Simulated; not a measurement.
Rock-salt SrS was calculated with B3LYP (VWN-RPA form) (plane waves, PAW).

Settings: plane-wave cutoff 460 eV, 8×8×8 k mesh, Fermi–Dirac smearing 0.01 eV, scalar-relativistic PAW data made under PBE.

The volume scan:

```tsv
V (Å³/atom)	E − E_lowest (meV/atom)	P (GPa)
26.724	17.31	3.44
27.731	2.66	1.29
28.284	0.00	0.27
29.153	2.45	-1.13
29.864	9.73	-2.13
```

**Question.** Estimate the bulk modulus from the pressures at 28.284 and 29.153 Å³/atom, and compare it with a fit to all energies.

**Answer.** B = −V dP/dV. Between V = 28.284 and 29.153 Å³/atom, dP/dV = (-1.13 − (0.27))/(29.153 − 28.284) = -1.61 GPa per Å³/atom; at the midpoint 28.718 Å³/atom this gives B ≈ 46.3 GPa. The third-order Birch–Murnaghan fit gives V0 = 28.440 Å³/atom, B0 = 48.4 GPa, B′ = 4.3, which lies 5 % above that estimate.

Measured, for comparison: equilibrium volume per atom 27.32 Å³/atom (temperature not stated, no zero-point or thermal correction; as tabulated in Roshan et al. (2021), arXiv:2110.13857). Computed (rounded) less measured: equilibrium volume per atom +4.1 %.

Static lattice: no zero-point or thermal effects.
